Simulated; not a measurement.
# AlPH (quartet): PBE, r2SCAN, PBE0, B3LYP, wB97M-V, B2PLYP over vertical spin and charge gaps, cc-pVDZ, part 2 of 3

Gaussian basis; cc-pVDZ, all electrons in the functionals, frozen cores in the correlation of double hybrids and RPA. Earlier steps stand in the parts before.

### 14 PBE0, charge 0, sextet

File in.yaml:

```yaml
crystal:
  periodic: [false, false, false]
  atoms:
    - {symbol: Al, position_ang: [0.000000, -0.107696, 1.237712]}
    - {symbol: P, position_ang: [0.000000, 0.051009, -1.143237]}
    - {symbol: H, position_ang: [0.000000, 1.315423, 1.999097]}
basis:
  gaussian: {orbitals: cc-pVDZ}
magnetization: {spin_polarized: true, initial_magnetization: 5}
hamiltonian: {xc: {name: PBE0}}
output: {forces: true, orbitals: {seedname: orbitals}}
```

The run is started by

```sh
dft run in.yaml --threads 1 --pin off --events-out ev --progress --plain --max-ram 3968MiB --backend cpu
```

The program printed:

```text
Functional definition: PBE0
  name "PBE0"
  cite "Adamo & Barone, J. Chem. Phys. 110, 6158 (1999) doi:10.1063/1.478522"
  cite "Perdew, Burke & Ernzerhof, Phys. Rev. Lett. 77, 3865 (1996) doi:10.1103/PhysRevLett.77.3865"
  parent pbe
  parameter a = 0.25
  parameter kappa = 0.804
  parameter beta = 0.06672455060314922
  exchange = (1 - a)*pbe_x(kappa = kappa, mu = beta*pi^2/3) + a*exact_x
  correlation = pbe_c(beta = beta)
416 factors; integrals over basis functions are off by at most 1.0e-3 eV
mean field evaluation 1: about -15888.2203 eV, gradient 6.6e0 eV
mean field evaluation 2: about -15887.9307 eV, gradient 8.4e0 eV
mean field evaluation 4: about -15888.8097 eV, gradient 7.9e-1 eV
mean field evaluation 8: about -15888.8690 eV, gradient 6.4e-2 eV
mean field evaluation 16: about -15888.8692 eV, gradient 1.2e-4 eV
mean field -15888.86917113 eV, -583.9051721768 hartree, gradient 2.6e-5 eV, S^2 8.754174; 0 other end points of the search recorded, 0 dependent functions left out
the calculation of the forces begins
reference -15888.86919901 eV, -583.9051732013 hartree; 17, 12 occupied and 24, 29 virtual orbitals, 416 factors
Total energy: -15888.86919901 eV, -583.9051732013 hartree
Atom 0 at     0.000000    -0.107696     1.237712 Å, force     0.000000    -1.085315     2.350109 eV/Å
Atom 1 at     0.000000     0.051009    -1.143237 Å, force     0.000000     0.491230    -2.077817 eV/Å
Atom 2 at     0.000000     1.315423     1.999097 Å, force    -0.000000     0.594085    -0.272292 eV/Å
Dipole moment:    -0.000000     0.074569    -0.620091 e Å
```

Wall time 1.1 s (1 thread of AMD EPYC 7R13, shared host).

From the report: ⟨S²⟩ of the determinant 8.754 (pure sextet: 8.75).

From charge 0, quartet: +339.4 kJ/mol.

Orbitals, density, ELF and potential are computed afterwards from the orbital file.

Frontier orbitals at PBE0/cc-pVDZ (alpha spin), with the share of their density that lies nearest to each atom:

| orbital | energy (eV) | lies on |
| --- | --- | --- |
| HOMO-1 | -5.78 | Al1 70 %; P2 16 %; H3 14 % |
| HOMO | -3.71 | Al1 73 %; H3 15 %; P2 12 % |
| LUMO | 0.10 | Al1 48 %; P2 27 %; H3 25 % |

ELF in a plane through or near 3 of the atoms.

Ten even steps from ' ' (0.00) to '@' (1.00):
```
                          ........                      
                        ..::------::                    
                      ..--++**##**++::..                
                      ::==**%%%%##**--..                
                      ::++####%%####==::                
      ..::--==--::....::----....::==--..                
      ::==++****++==::::..  ----....::..                
    ..--++##%%%%####==--....####==  ::::..              
    ::==**%%##++==++##**::::%%##==..##%%**==            
    ::++##%%--::++..####--  ==--  ==@@@@@@%%--          
    --++####::++##==++%%++::..::**@@@@@@@@@@**..        
    ::++####..==%%==**%%**----**@@@@@@@@@@@@##::        
    ::==**##**==--++##**==::--**@@@@@@@@@@@@**::        
    ..--++##%%%%##%%##++--....==%%@@@@@@@@@@==          
    ..::==++########**==..    ::**@@@@@@@@##::          
        ..--==++++++--..        ..--++++--..            
          ..::----::..              ..                  
              ......                                    
                                                        
                                                        
```
The map spans 8.9 Å across and 6.5 Å up, centred on the molecule. Atoms in the plane (x, y in Å): Al1 (0.3, 0.7), P2 (-1.9, -0.2), H3 (1.5, -0.4).

log10 of the density (e/Å³) in the same plane.

Values, 10 rows by 14 columns:
```
-4.0 -4.0 -3.9 -3.6 -3.3 -2.8 -2.5 -2.3 -2.4 -2.7 -3.1 -3.7 -4.0 -4.0
-4.0 -4.0 -3.5 -3.0 -2.7 -2.2 -1.7 -1.5 -1.6 -2.0 -2.5 -3.2 -3.9 -4.0
-4.0 -3.2 -2.6 -2.2 -2.0 -1.7 -1.2 -0.9 -1.0 -1.5 -2.1 -2.9 -3.6 -4.0
-3.4 -2.4 -1.8 -1.2 -1.0 -1.0 -0.8  0.5 -0.3 -1.1 -1.7 -2.7 -3.4 -4.0
-2.9 -1.9 -1.1 -0.3 -0.1 -0.3 -0.5  1.3  0.5 -0.7 -1.2 -2.2 -3.0 -4.0
-2.8 -1.7 -0.8  0.2  1.8 -0.1 -0.6 -0.6 -0.4 -0.1 -0.7 -1.9 -2.9 -4.0
-3.0 -1.9 -1.1 -0.3  0.0 -0.4 -1.0 -1.2 -0.8 -0.4 -0.9 -2.0 -2.9 -4.0
-3.3 -2.3 -1.6 -0.9 -0.8 -1.1 -1.6 -1.8 -1.6 -1.4 -1.7 -2.5 -3.3 -4.0
-4.0 -3.0 -2.4 -2.0 -1.8 -2.1 -2.4 -2.8 -2.6 -2.6 -2.7 -3.3 -4.0 -4.0
-4.0 -4.0 -3.5 -3.1 -3.0 -3.2 -3.5 -3.8 -3.7 -3.6 -3.8 -4.0 -4.0 -4.0
```
The map spans 8.9 Å across and 6.5 Å up, centred on the molecule. Atoms in the plane (x, y in Å): Al1 (0.3, 0.7), P2 (-1.9, -0.2), H3 (1.5, -0.4).

On the surface of density 0.002 e/bohr³ the electrostatic potential runs from -0.83 V near Al1 to 1.47 V near P2.

The spin density lies nearest to P2 56 %; Al1 34 %; H3 10 %.

### 15 PBE0, charge 1, triplet

in.yaml, as its differences from that of step 14:

```diff
@@ -8,4 +8,5 @@
   gaussian: {orbitals: cc-pVDZ}
-magnetization: {spin_polarized: true, initial_magnetization: 5}
+total_charge: 1
+magnetization: {spin_polarized: true, initial_magnetization: 2}
 hamiltonian: {xc: {name: PBE0}}
-output: {forces: true, orbitals: {seedname: orbitals}}
+output: {orbitals: {seedname: orbitals}}
```

Launched as before.

The program printed (excerpt; [...] marks lines left out):

```text
Functional definition: PBE0
  name "PBE0"
  cite "Adamo & Barone, J. Chem. Phys. 110, 6158 (1999) doi:10.1063/1.478522"
  cite "Perdew, Burke & Ernzerhof, Phys. Rev. Lett. 77, 3865 (1996) doi:10.1103/PhysRevLett.77.3865"
  parent pbe
[...]
416 factors; integrals over basis functions are off by at most 1.0e-3 eV
[...]
mean field -15884.84131396 eV, -583.7571511557 hartree, gradient 1.7e-5 eV, S^2 2.022167; 2 other end points of the search recorded, 0 dependent functions left out
reference -15884.84134061 eV, -583.7571521352 hartree; 15, 13 occupied and 26, 28 virtual orbitals, 416 factors
Total energy: -15884.84134061 eV, -583.7571521352 hartree
```

Run time: 1.4 s. Hardware: 1 thread of AMD EPYC 7R13, shared host.

From the report: ⟨S²⟩ of the determinant 2.022 (pure triplet: 2.00).

From charge 0, quartet: +728.0 kJ/mol.

### 16 PBE0, charge 1, quintet

in.yaml, as its differences from that of step 15:

```diff
@@ -9,4 +9,4 @@
 total_charge: 1
-magnetization: {spin_polarized: true, initial_magnetization: 2}
+magnetization: {spin_polarized: true, initial_magnetization: 4}
 hamiltonian: {xc: {name: PBE0}}
-output: {orbitals: {seedname: orbitals}}
+output: {forces: true, orbitals: {seedname: orbitals}}
```

Launched as before.

The program printed:

```text
Functional definition: PBE0
  name "PBE0"
  cite "Adamo & Barone, J. Chem. Phys. 110, 6158 (1999) doi:10.1063/1.478522"
  cite "Perdew, Burke & Ernzerhof, Phys. Rev. Lett. 77, 3865 (1996) doi:10.1103/PhysRevLett.77.3865"
  parent pbe
  parameter a = 0.25
  parameter kappa = 0.804
  parameter beta = 0.06672455060314922
  exchange = (1 - a)*pbe_x(kappa = kappa, mu = beta*pi^2/3) + a*exact_x
  correlation = pbe_c(beta = beta)
416 factors; integrals over basis functions are off by at most 1.0e-3 eV
mean field evaluation 1: about -15882.4971 eV, gradient 7.8e0 eV
mean field evaluation 2: about -15882.9616 eV, gradient 4.1e0 eV
mean field evaluation 4: about -15883.0991 eV, gradient 6.6e-1 eV
mean field evaluation 8: about -15883.1458 eV, gradient 6.8e-2 eV
mean field evaluation 16: about -15883.1459 eV, gradient 2.3e-4 eV
mean field -15883.14585963 eV, -583.6948443584 hartree, gradient 5.0e-5 eV, S^2 6.008574; 0 other end points of the search recorded, 0 dependent functions left out
the calculation of the forces begins
reference -15883.14588695 eV, -583.6948453623 hartree; 16, 12 occupied and 25, 29 virtual orbitals, 416 factors
Total energy: -15883.14588695 eV, -583.6948453623 hartree
Atom 0 at     0.000000    -0.107696     1.237712 Å, force    -0.000000    -0.979894     1.817162 eV/Å
Atom 1 at     0.000000     0.051009    -1.143237 Å, force     0.000000     0.424995    -1.579102 eV/Å
Atom 2 at     0.000000     1.315423     1.999097 Å, force     0.000000     0.554900    -0.238059 eV/Å
Dipole moment:     0.000000     0.012508     0.185536 e Å
```

Run time: 1.1 s. Hardware: 1 thread of AMD EPYC 7R13, shared host.

From the report: ⟨S²⟩ of the determinant 6.009 (pure quintet: 6.00).

From charge 0, quartet: +891.6 kJ/mol.

### 17 B3LYP, charge 0, quartet

File in.yaml:

```yaml
crystal:
  periodic: [false, false, false]
  atoms:
    - {symbol: Al, position_ang: [0.000000, -0.107696, 1.237712]}
    - {symbol: P, position_ang: [0.000000, 0.051009, -1.143237]}
    - {symbol: H, position_ang: [0.000000, 1.315423, 1.999097]}
basis:
  gaussian: {orbitals: cc-pVDZ}
magnetization: {spin_polarized: true, initial_magnetization: 3}
hamiltonian: {xc: {name: B3LYP}}
```

The command is unchanged.

The program printed (excerpt; [...] marks lines left out):

```text
Functional definition: B3LYP
  name "B3LYP"
  cite "Stephens, Devlin, Chabalowski & Frisch, J. Phys. Chem. 98, 11623 (1994) doi:10.1021/j100096a001"
  cite "Becke, Phys. Rev. A 38, 3098 (1988) doi:10.1103/PhysRevA.38.3098"
  cite "Lee, Yang & Parr, Phys. Rev. B 37, 785 (1988) doi:10.1103/PhysRevB.37.785"
  cite "Vosko, Wilk & Nusair, Can. J. Phys. 58, 1200 (1980) doi:10.1139/p80-159"
[...]
416 factors; integrals over basis functions are off by at most 1.0e-3 eV
[...]
mean field -15900.01880641 eV, -584.3149137157 hartree, gradient 2.3e-5 eV, S^2 3.755515; 2 other end points of the search recorded, 0 dependent functions left out
reference -15900.01901671 eV, -584.3149214443 hartree; 16, 13 occupied and 25, 28 virtual orbitals, 416 factors
Total energy: -15900.01901671 eV, -584.3149214443 hartree
```

Run time: 1.2 s. Hardware: 1 thread of AMD EPYC 7R13, shared host.

From the report: ⟨S²⟩ of the determinant 3.756 (pure quartet: 3.75).

### 18 B3LYP, charge 0, doublet

in.yaml, as its differences from that of step 17:

```diff
@@ -8,3 +8,3 @@
   gaussian: {orbitals: cc-pVDZ}
-magnetization: {spin_polarized: true, initial_magnetization: 3}
+magnetization: {spin_polarized: true, initial_magnetization: 1}
 hamiltonian: {xc: {name: B3LYP}}
```

Launched as before.

The program printed (excerpt; [...] marks lines left out):

```text
Functional definition: B3LYP
  name "B3LYP"
  cite "Stephens, Devlin, Chabalowski & Frisch, J. Phys. Chem. 98, 11623 (1994) doi:10.1021/j100096a001"
  cite "Becke, Phys. Rev. A 38, 3098 (1988) doi:10.1103/PhysRevA.38.3098"
  cite "Lee, Yang & Parr, Phys. Rev. B 37, 785 (1988) doi:10.1103/PhysRevB.37.785"
  cite "Vosko, Wilk & Nusair, Can. J. Phys. 58, 1200 (1980) doi:10.1139/p80-159"
[...]
416 factors; integrals over basis functions are off by at most 1.0e-3 eV
[...]
mean field -15900.31064383 eV, -584.3256385432 hartree, gradient 5.1e-6 eV, S^2 1.345998; 14 other end points of the search recorded, 0 dependent functions left out
reference -15900.31084988 eV, -584.3256461152 hartree; 15, 14 occupied and 26, 27 virtual orbitals, 416 factors
Total energy: -15900.31084988 eV, -584.3256461152 hartree
```

Wall time 8 s (1 thread of AMD EPYC 7R13, shared host).

From the report: ⟨S²⟩ of the determinant 1.346 (pure doublet: 0.75). The determinant is far from a pure spin state, so its energy mixes those of several spin states (harmless only where they are near-degenerate, as at dissociation).

From charge 0, quartet: -28.2 kJ/mol.

### 19 B3LYP, charge 0, sextet

in.yaml, as its differences from that of step 18:

```diff
@@ -8,3 +8,3 @@
   gaussian: {orbitals: cc-pVDZ}
-magnetization: {spin_polarized: true, initial_magnetization: 1}
+magnetization: {spin_polarized: true, initial_magnetization: 5}
 hamiltonian: {xc: {name: B3LYP}}
```

Launched as before.

The program printed (excerpt; [...] marks lines left out):

```text
Functional definition: B3LYP
  name "B3LYP"
  cite "Stephens, Devlin, Chabalowski & Frisch, J. Phys. Chem. 98, 11623 (1994) doi:10.1021/j100096a001"
  cite "Becke, Phys. Rev. A 38, 3098 (1988) doi:10.1103/PhysRevA.38.3098"
  cite "Lee, Yang & Parr, Phys. Rev. B 37, 785 (1988) doi:10.1103/PhysRevB.37.785"
  cite "Vosko, Wilk & Nusair, Can. J. Phys. 58, 1200 (1980) doi:10.1139/p80-159"
[...]
416 factors; integrals over basis functions are off by at most 1.0e-3 eV
[...]
mean field -15896.29986385 eV, -584.1782450976 hartree, gradient 1.9e-5 eV, S^2 8.754529; 0 other end points of the search recorded, 0 dependent functions left out
reference -15896.30007463 eV, -584.1782528435 hartree; 17, 12 occupied and 24, 29 virtual orbitals, 416 factors
Total energy: -15896.30007463 eV, -584.1782528435 hartree
```

It took 0.91 s on 1 thread of AMD EPYC 7R13, shared host.

From the report: ⟨S²⟩ of the determinant 8.755 (pure sextet: 8.75).

From charge 0, quartet: +358.8 kJ/mol.

### 20 B3LYP, charge 1, triplet

in.yaml, as its differences from that of step 19:

```diff
@@ -8,3 +8,4 @@
   gaussian: {orbitals: cc-pVDZ}
-magnetization: {spin_polarized: true, initial_magnetization: 5}
+total_charge: 1
+magnetization: {spin_polarized: true, initial_magnetization: 2}
 hamiltonian: {xc: {name: B3LYP}}
```

Launched as before.

The program printed (excerpt; [...] marks lines left out):

```text
Functional definition: B3LYP
  name "B3LYP"
  cite "Stephens, Devlin, Chabalowski & Frisch, J. Phys. Chem. 98, 11623 (1994) doi:10.1021/j100096a001"
  cite "Becke, Phys. Rev. A 38, 3098 (1988) doi:10.1103/PhysRevA.38.3098"
  cite "Lee, Yang & Parr, Phys. Rev. B 37, 785 (1988) doi:10.1103/PhysRevB.37.785"
  cite "Vosko, Wilk & Nusair, Can. J. Phys. 58, 1200 (1980) doi:10.1139/p80-159"
[...]
416 factors; integrals over basis functions are off by at most 1.0e-3 eV
[...]
mean field -15892.56511385 eV, -584.0409955663 hartree, gradient 4.3e-5 eV, S^2 2.015516; 2 other end points of the search recorded, 0 dependent functions left out
reference -15892.56532564 eV, -584.0410033497 hartree; 15, 13 occupied and 26, 28 virtual orbitals, 416 factors
Total energy: -15892.56532564 eV, -584.0410033497 hartree
```

Wall time 1.2 s (1 thread of AMD EPYC 7R13, shared host).

From the report: ⟨S²⟩ of the determinant 2.016 (pure triplet: 2.00).

From charge 0, quartet: +719.2 kJ/mol.

### 21 B3LYP, charge 1, quintet

in.yaml, as its differences from that of step 20:

```diff
@@ -9,3 +9,3 @@
 total_charge: 1
-magnetization: {spin_polarized: true, initial_magnetization: 2}
+magnetization: {spin_polarized: true, initial_magnetization: 4}
 hamiltonian: {xc: {name: B3LYP}}
```

The command is unchanged.

The program printed (excerpt; [...] marks lines left out):

```text
Functional definition: B3LYP
  name "B3LYP"
  cite "Stephens, Devlin, Chabalowski & Frisch, J. Phys. Chem. 98, 11623 (1994) doi:10.1021/j100096a001"
  cite "Becke, Phys. Rev. A 38, 3098 (1988) doi:10.1103/PhysRevA.38.3098"
  cite "Lee, Yang & Parr, Phys. Rev. B 37, 785 (1988) doi:10.1103/PhysRevB.37.785"
  cite "Vosko, Wilk & Nusair, Can. J. Phys. 58, 1200 (1980) doi:10.1139/p80-159"
[...]
416 factors; integrals over basis functions are off by at most 1.0e-3 eV
[...]
mean field -15890.73270626 eV, -583.9736558295 hartree, gradient 4.4e-5 eV, S^2 6.008042; 0 other end points of the search recorded, 0 dependent functions left out
reference -15890.73291447 eV, -583.9736634813 hartree; 16, 12 occupied and 25, 29 virtual orbitals, 416 factors
Total energy: -15890.73291447 eV, -583.9736634813 hartree
```

It took 0.99 s on 1 thread of AMD EPYC 7R13, shared host.

From the report: ⟨S²⟩ of the determinant 6.008 (pure quintet: 6.00).

From charge 0, quartet: +896.0 kJ/mol.

### 22 wB97M-V, charge 0, quartet

in.yaml, as its differences from that of step 21:

```diff
@@ -8,4 +8,4 @@
   gaussian: {orbitals: cc-pVDZ}
-total_charge: 1
-magnetization: {spin_polarized: true, initial_magnetization: 4}
-hamiltonian: {xc: {name: B3LYP}}
+magnetization: {spin_polarized: true, initial_magnetization: 3}
+hamiltonian: {xc: {name: wB97M-V}}
+output: {forces: true, orbitals: {seedname: orbitals}}
```

The command is unchanged.

The program printed:

```text
Functional definition: wB97M-V
  name "wB97M-V"
  cite "Mardirossian & Head-Gordon, J. Chem. Phys. 144, 214110 (2016) doi:10.1063/1.4952647"
  cite "Becke, J. Chem. Phys. 107, 8554 (1997) doi:10.1063/1.475007"
  cite "Vydrov & Van Voorhis, J. Chem. Phys. 133, 244103 (2010) doi:10.1063/1.3521275"
  # Of w^i u^j: cxij and so on, Table III.
  parameter omega = 0.3/bohr
  parameter cx = 0.15
  parameter cx01 = 1.007
  parameter cx10 = 0.259
  parameter css00 = 0.443
  parameter css04 = -1.437
  parameter css10 = -4.535
  parameter css20 = -3.390
  parameter css43 = 4.278
  parameter cos00 = 1.000
  parameter cos10 = 1.358
  parameter cos20 = 2.924
  parameter cos21 = -8.812
  parameter cos60 = -1.390
  parameter cos61 = 9.142
  parameter b = 6.0
  parameter c = 0.01
  gx(w, u) = 1 - cx + cx01*u + cx10*w
  gss(w, u) = css00 + css04*u^4 + css10*w + css20*w^2 + css43*w^4*u^3
  gos(w, u) = cos00 + cos10*w + (cos20 + cos21*u)*w^2 + (cos60 + cos61*u)*w^6
  exchange = spin_sum(e_x_unif_sr(omega)*gx(b97_w, b97_u_x)) + cx*exact_x_sr(omega) + exact_x_lr(omega)
  correlation = spin_sum(e_c_pw_mod_same_spin*gss(b97_w, b97_u_same))
      + integral(e_c_pw_mod_opposite_spin*gos(b97_w_opposite, b97_u_opposite)) + vv10(b, c)
416 factors; integrals over basis functions are off by at most 1.0e-3 eV
138 factors; integrals over basis functions are off by at most 1.5e-5 eV
mean field evaluation 1: about -15897.2911 eV, gradient 5.6e0 eV
mean field evaluation 2: about -15897.6588 eV, gradient 1.6e0 eV
mean field evaluation 4: about -15897.7255 eV, gradient 3.1e-1 eV
mean field evaluation 8: about -15897.7494 eV, gradient 9.3e-2 eV
mean field evaluation 16: about -15897.7504 eV, gradient 8.1e-4 eV
mean field -15897.75038336 eV, -584.2315507063 hartree, gradient 6.4e-5 eV, S^2 3.754781; 1 other end points of the search recorded, 0 dependent functions left out
the calculation of the forces begins
reference -15897.75041920 eV, -584.2315520235 hartree; 16, 13 occupied and 25, 28 virtual orbitals, 416 factors
Total energy: -15897.75041920 eV, -584.2315520235 hartree
Atom 0 at     0.000000    -0.107696     1.237712 Å, force    -0.000000    -0.092781     0.134827 eV/Å
Atom 1 at     0.000000     0.051009    -1.143237 Å, force    -0.000000     0.019440    -0.159316 eV/Å
Atom 2 at     0.000000     1.315423     1.999097 Å, force     0.000000     0.073341     0.024489 eV/Å
Dipole moment:    -0.000000    -0.134864     0.127870 e Å
```

Run time: 4.8 s. Hardware: 1 thread of AMD EPYC 7R13, shared host.

From the report: ⟨S²⟩ of the determinant 3.755 (pure quartet: 3.75).

### 23 wB97M-V, charge 0, doublet

in.yaml, as its differences from that of step 22:

```diff
@@ -8,4 +8,4 @@
   gaussian: {orbitals: cc-pVDZ}
-magnetization: {spin_polarized: true, initial_magnetization: 3}
+magnetization: {spin_polarized: true, initial_magnetization: 1}
 hamiltonian: {xc: {name: wB97M-V}}
-output: {forces: true, orbitals: {seedname: orbitals}}
+output: {orbitals: {seedname: orbitals}}
```

Same command.

The program printed (excerpt; [...] marks lines left out):

```text
Functional definition: wB97M-V
  name "wB97M-V"
  cite "Mardirossian & Head-Gordon, J. Chem. Phys. 144, 214110 (2016) doi:10.1063/1.4952647"
  cite "Becke, J. Chem. Phys. 107, 8554 (1997) doi:10.1063/1.475007"
  cite "Vydrov & Van Voorhis, J. Chem. Phys. 133, 244103 (2010) doi:10.1063/1.3521275"
  # Of w^i u^j: cxij and so on, Table III.
[...]
  gx(w, u) = 1 - cx + cx01*u + cx10*w
[...]
416 factors; integrals over basis functions are off by at most 1.0e-3 eV
138 factors; integrals over basis functions are off by at most 1.5e-5 eV
[...]
mean field -15898.00193146 eV, -584.2407949286 hartree, gradient 5.0e-6 eV, S^2 1.381508; 9 other end points of the search recorded, 0 dependent functions left out
reference -15898.00196778 eV, -584.2407962633 hartree; 15, 14 occupied and 26, 27 virtual orbitals, 416 factors
Total energy: -15898.00196778 eV, -584.2407962633 hartree
```

Wall time 27 s (1 thread of AMD EPYC 7R13, shared host).

From the report: ⟨S²⟩ of the determinant 1.382 (pure doublet: 0.75). The determinant is far from a pure spin state, so its energy mixes those of several spin states (harmless only where they are near-degenerate, as at dissociation).

From charge 0, quartet: -24.3 kJ/mol.

[end of part 2 of 3]
